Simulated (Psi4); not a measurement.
# PN (SMILES N#P) at wB97X/aug-cc-pVTZ

Aim: the vertical ionisation energy of PN at wB97X/aug-cc-pVTZ, from 2 runs. The job is set up through a Python script.

Program for the calculation: Psi4 1.11.

**Experimental background.**

From NIST CCCBDB, for the gas: dipole moment 2.75 D.

The runs below are set against these values where they give the same quantity.

### Step 1. The molecule

PN: 2 atoms, total charge 0, spin state singlet. As SMILES, `N#P`. The bond length is the measured one.

Bond lengths: N1–P2 1.491 Å.

### Step 2. A single-point energy at wB97X/aug-cc-pVTZ

run.py reads:

```python
import psi4

psi4.set_memory('1600 MB')
psi4.set_num_threads(1)
psi4.set_output_file('np.out', False)

m = psi4.geometry("""
0 1
N
P 1 1.490866
symmetry c1
""")

options = {'reference': 'rks', 'puream': True, 'e_convergence': 1e-09, 'd_convergence': 1e-08, 'scf_type': 'pk', 'dft_radial_points': 99, 'dft_spherical_points': 590}
psi4.set_options(options)

result, w = psi4.energy("wb97x/aug-cc-pVTZ", return_wfn=True)
psi4.oeprop(w, "MULLIKEN_CHARGES", "LOWDIN_CHARGES", "QUADRUPOLE", title="WB97X")
print('E =', round(result, 9))
for k, v in sorted(psi4.core.scalar_variables().items()):
    print(f'{k:45s} {v:18.10f}')
```

Started as:

```console
$ python run.py
```

np.out, shortened:

```text
[...]
  Running in c1 symmetry.
[...]
  Nuclear repulsion =   37.269350243650337
[...]
  Multiplicity = 1
[...]
  Nalpha       = 11
  Nbeta        = 11
[...]
    Number of basis functions: 96
[...]
   @RKS iter   1:  -395.83751763087696   -5.01443e-01   7.47847e-03 DIIS/ADIIS
[...]
   @RKS iter  11:  -396.06959477833612   -4.60432e-12   1.88791e-09 DIIS
[...]
    Orbital Energies [Eh]
    ---------------------
    Doubly Occupied:
       1A    -77.126294     2A    -14.436550     3A     -6.700617
       4A     -4.860800     5A     -4.860800     6A     -4.854969
       7A     -0.981171     8A     -0.610084     9A     -0.438081
      10A     -0.438081    11A     -0.434170
[...]
  @RKS Final Energy:  -396.06959477833612
   => Energetics <=
    Nuclear Repulsion Energy =             37.2693502436503366
    One-Electron Energy =                -619.9339262649148168
    Two-Electron Energy =                 209.0683401395753265
    DFT Exchange-Correlation Energy =     -22.4733588966469462
    Empirical Dispersion Energy =           0.0000000000000000
    VV10 Nonlocal Energy =                  0.0000000000000000
    Total Energy =                       -396.0695947783361248
[...]
 Multipole Moments:
 ------------------------------------------------------------------------------------
     Multipole            Electronic (a.u.)      Nuclear  (a.u.)        Total (a.u.)
 ------------------------------------------------------------------------------------
 L = 1.  Multiply by 2.5417464519 to convert [e a0] to [Debye]
 Dipole X            :          0.0000000            0.0000000            0.0000000
 Dipole Y            :          0.0000000            0.0000000            0.0000000
 Dipole Z            :          1.5890648           -0.4240837            1.1649811
 Magnitude           :                                                    1.1649811
 L = 2.  Multiply by 1.3450342976 to convert [e a0^2] to [Debye ang]
 Quadrupole XX       :        -13.0871359            0.0000000          -13.0871359
 Quadrupole XY       :          0.0000000            0.0000000            0.0000000
[...]
  Mulliken Charges: (a.u.)
   Center  Symbol    Alpha    Beta     Spin     Total
       1     N     3.73938  3.73938  0.00000 -0.47877
       2     P     7.26062  7.26062  0.00000  0.47877
   Total alpha = 11.00000, Total beta = 11.00000, Total charge = -0.00000
  Lowdin Charges: (a.u.)
   Center  Symbol    Alpha    Beta     Spin     Total
       1     N     3.78292  3.78292  0.00000 -0.56583
       2     P     7.21708  7.21708  0.00000  0.56583
  Total alpha = 11.00000, Total beta = 11.00000, Total charge = -0.00000
```

On the terminal:

```text
E = -396.069594778
CURRENT ENERGY                                   -396.0695947783
CURRENT REFERENCE ENERGY                         -396.0695947783
DD SOLVATION ENERGY                                 0.0000000000
DFT FUNCTIONAL TOTAL ENERGY                      -396.0695947783
DFT TOTAL ENERGY                                 -396.0695947783
DFT VV10 ENERGY                                     0.0000000000
DFT XC ENERGY                                     -22.4733588966
GRID ELECTRONS ALPHA                               10.9999999601
GRID ELECTRONS BETA                                10.9999999601
GRID ELECTRONS TOTAL                               21.9999999203
NUCLEAR REPULSION ENERGY                           37.2693502437
ONE-ELECTRON ENERGY                              -619.9339262649
PCM POLARIZATION ENERGY                             0.0000000000
PE ENERGY                                           0.0000000000
SCF ITERATION ENERGY                             -396.0695947783
SCF ITERATIONS                                     11.0000000000
SCF TOTAL ENERGY                                 -396.0695947783
TWO-ELECTRON ENERGY                               209.0683401396
XC GRID RADIAL POINTS                              99.0000000000
XC GRID SPHERICAL POINTS                          590.0000000000
XC GRID TOTAL POINTS                           114699.0000000000
```

It took 15 s on 1 thread of Intel Xeon Platinum 8488C (Sapphire Rapids), shared host; peak memory 0.95 GiB.

### Step 3. The doublet cation, same level

run.py reads:

```python
import psi4

psi4.set_memory(1600000000)
psi4.set_num_threads(1)
psi4.set_output_file('np.out', False)

m = psi4.geometry("""
1 2
N      0.000000     0.000000     0.000000
P      0.000000     0.000000     1.490866
symmetry c1
no_reorient
no_com
""")

psi4.set_options({
    'basis': 'aug-cc-pVTZ',
    'reference': 'uks',
    'puream': True,
    'e_convergence': 1e-09,
    'd_convergence': 1e-08,
    'scf_type': 'pk',
    'dft_radial_points': 99,
    'dft_spherical_points': 590,
    'maxiter': 100,
})

result, w = psi4.energy("wb97x", molecule=m, return_wfn=True)
print(f'wb97x energy: {result:.10f} Eh')
for k, v in sorted(psi4.core.scalar_variables().items()):
    print(f'{k:45s} {v:18.10f}')
```

Started as:

```console
$ python run.py
```

np.out, shortened:

```text
[...]
  Running in c1 symmetry.
[...]
  Nuclear repulsion =   37.269350243650337
[...]
  Multiplicity = 2
[...]
  Nalpha       = 11
  Nbeta        = 10
[...]
    Number of basis functions: 96
[...]
   @UKS iter   1:  -395.40950192669590   -7.34272e-02   6.37992e-03 DIIS/ADIIS
[...]
   @UKS iter  15:  -395.63364668279291   -1.26761e-11   4.30934e-09 DIIS
[...]
   @S^2 Observed:                8.109223839E-01
[...]
    Orbital Energies [Eh]
    ---------------------
    Alpha Occupied:
       1A    -77.501954     2A    -14.812153     3A     -7.063933
       4A     -5.224215     5A     -5.222460     6A     -5.222460
       7A     -1.339780     8A     -0.960469     9A     -0.808708
      10A     -0.775520    11A     -0.775520
    Alpha Virtual:
      12A     -0.303873    13A     -0.303873    14A     -0.136785
      15A     -0.089427    16A     -0.057980    17A     -0.057980
      18A     -0.046062    19A     -0.017714    20A     -0.017714
      21A      0.005411    22A      0.008496    23A      0.008496
      24A      0.077684    25A      0.077684    26A      0.087455
[...]
  @UKS Final Energy:  -395.63364668279291
   => Energetics <=
    Nuclear Repulsion Energy =             37.2693502436503366
    One-Electron Energy =                -612.2234270352989824
    Two-Electron Energy =                 201.6411336746740233
    DFT Exchange-Correlation Energy =     -22.3207035658183024
    Empirical Dispersion Energy =           0.0000000000000000
    VV10 Nonlocal Energy =                  0.0000000000000000
    Total Energy =                       -395.6336466827928575
[...]
 Multipole Moments:
 ------------------------------------------------------------------------------------
     Multipole            Electronic (a.u.)      Nuclear  (a.u.)        Total (a.u.)
 ------------------------------------------------------------------------------------
 L = 1.  Multiply by 2.5417464519 to convert [e a0] to [Debye]
 Dipole X            :         -0.0000000            0.0000000           -0.0000000
 Dipole Y            :          0.0000000            0.0000000            0.0000000
 Dipole Z            :        -39.5710004           42.2599264            2.6889260
 Magnitude           :                                                    2.6889260
[...]
```

On the terminal:

```text
wb97x energy: -395.6336466828 Eh
CURRENT ENERGY                                   -395.6336466828
CURRENT REFERENCE ENERGY                         -395.6336466828
DD SOLVATION ENERGY                                 0.0000000000
DFT FUNCTIONAL TOTAL ENERGY                      -395.6336466828
DFT TOTAL ENERGY                                 -395.6336466828
DFT VV10 ENERGY                                     0.0000000000
DFT XC ENERGY                                     -22.3207035658
GRID ELECTRONS ALPHA                               10.9999999568
GRID ELECTRONS BETA                                 9.9999999599
GRID ELECTRONS TOTAL                               20.9999999167
NUCLEAR REPULSION ENERGY                           37.2693502437
ONE-ELECTRON ENERGY                              -612.2234270353
PCM POLARIZATION ENERGY                             0.0000000000
PE ENERGY                                           0.0000000000
SCF ITERATION ENERGY                             -395.6336466828
SCF ITERATIONS                                     15.0000000000
SCF TOTAL ENERGY                                 -395.6336466828
TWO-ELECTRON ENERGY                               201.6411336747
XC GRID RADIAL POINTS                              99.0000000000
XC GRID SPHERICAL POINTS                          590.0000000000
XC GRID TOTAL POINTS                           114699.0000000000
```

It took 20 s on 1 thread of Intel Xeon Platinum 8488C (Sapphire Rapids), shared host; peak memory 0.96 GiB.

### Step 4. Outcome

Level: wB97X/aug-cc-pVTZ.

| quantity | value |
| --- | --- |
| singlet PN: total energy | -396.06959 Eh |
| singlet PN: dipole moment | 2.96 D |
| singlet PN: HOMO energy | -11.81 eV |
| singlet PN: LUMO energy | -0.25 eV |
| singlet PN: HOMO–LUMO gap | 11.56 eV |
| doublet cation: total energy | -395.63365 Eh |
| doublet cation: HOMO energy (highest over α and β) | -20.28 eV |
| doublet cation: LUMO energy (lowest over α and β) | -11.81 eV |
| doublet cation: ⟨S²⟩ | 0.811 |
| vertical ionisation energy (to the doublet cation) | 11.863 eV |

In words: Removing an electron at fixed nuclei costs 11.86 eV (1145 kJ/mol). −ε(HOMO) before ionisation, 11.81 eV, is 0.05 eV below this ionisation energy. At wB97X/aug-cc-pVTZ: Experiment gives 2.75 D for the dipole moment (NIST CCCBDB), so the computed value is 0.21 D (8 %) too high.
